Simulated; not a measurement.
**CHB (triplet): trial inputs and their diagnosis at distance B1–C2 = 1.729 Å**

2 inputs are run for CHB (triplet) as typed; the log has to tell whether the result can be used and what must change.

Method: the settings change from run to run; program: unnamed code, Gaussian basis.

18 further runs of the same task are left out: 15 that didn't finish, 3 set aside as unsound or not needed.

**1. The system**

The geometry derives from a PBE0/def2-TZVP stationary point (not a proven minimum). One bond is set to the value named and the two fragments are kept rigid.

3 atoms, charge 0, spin multiplicity 3.

Atoms are counted from 1 here; the program's logs count them from 0.

Bond lengths: B1–C2 1.729 Å, B1–H3 1.179 Å. Angles: C2–B1–H3 180.0°.

**2. Input 1**

Input file in.yaml:

```yaml
crystal:
  periodic: [false, false, false]
  atoms:
    - {symbol: B, position_ang: [0.000000, 0.000000, 0.183429]}
    - {symbol: C, position_ang: [0.000000, 0.000000, -1.545571]}
    - {symbol: H, position_ang: [0.000000, 0.000000, 1.362141]}
basis:
  gaussian: {orbitals: 6-31G}
correlation: {active_space: {window: {electrons: 4, orbitals: 4}}}
magnetization: {spin_polarized: true, initial_magnetization: 2}
```

Started as:

```
dft run in.yaml --threads 1 --pin off --events-out ev --progress --plain --max-ram 2393MiB
```

Standard output:

```text
Error: invalid value for `correlation.active_space`: it starts from restricted Hartree–Fock orbitals; set hamiltonian.xc: hf without magnetization.spin_polarized
```

Run time: 0.03 s. Hardware: 1 thread of Arm Neoverse V1, shared host.

Diagnosis: The run was refused. An active space is asked on unrestricted orbitals. To mend it, drop spin_polarized: true.

**3. Input 2**

Input file in.yaml:

```yaml
crystal:
  periodic: [false, false, false]
  atoms:
    - {symbol: B, position_ang: [0.000000, 0.000000, 0.183429]}
    - {symbol: C, position_ang: [0.000000, 0.000000, -1.545571]}
    - {symbol: H, position_ang: [0.000000, 0.000000, 1.362141]}
basis:
  gaussian: {orbitals: 6-31G}
magnetization: {spin_polarized: false, initial_magnetization: 2}
correlation: {active_space: {ras: {orbitals: [3, 2, 13], electrons: 9, max_holes: 2, max_particles: 2}, fixed_orbitals: true}}
```

The command is unchanged.

Standard output:

```text
Functional definition: HF
  name "HF"
  cite "Fock, Z. Phys. 61, 126 (1930) doi:10.1007/BF01340294"
  parent pbe
  exchange = exact_x
  correlation = 0
285 factors; integrals over basis functions are off by at most 2.4e-4 eV
mean field evaluation 1: about -1710.3749 eV, gradient 1.1e1 eV
mean field evaluation 2: about -1710.3762 eV, gradient 1.1e1 eV
mean field evaluation 4: about -1710.9744 eV, gradient 3.2e0 eV
mean field evaluation 8: about -1711.0162 eV, gradient 5.7e-4 eV
mean field evaluation 16: about -1711.0148 eV, gradient 1.2e-1 eV
mean field -1711.01619429 eV, -62.8786853716 hartree, gradient 1.4e-6 eV, S^2 2.000000; 2 other end points of the search recorded, 0 dependent functions left out
reference -1711.01619429 eV, -62.8786853716 hartree; 7, 5 occupied and 13, 15 virtual orbitals, 285 factors
Error: 9 electrons in 18 orbitals form no window around the highest filled level of the reference
```

It took 0.12 s on 1 thread of Arm Neoverse V1, shared host.

Diagnosis: The run stopped with an error. The electron count of the restricted space is wrong. Fix: count the correlated electrons again.

**4. How the runs ended**

```csv
input,level,ended,cause,time
1,"CASSCF(4,4)/6-31G",refused,an active space is asked on unrestricted orbitals,0.03 s
2,CISD/6-31G,stopped by an error,the electron count of the restricted space is wrong,0.12 s
```

1 refused, 1 stopped by an error.
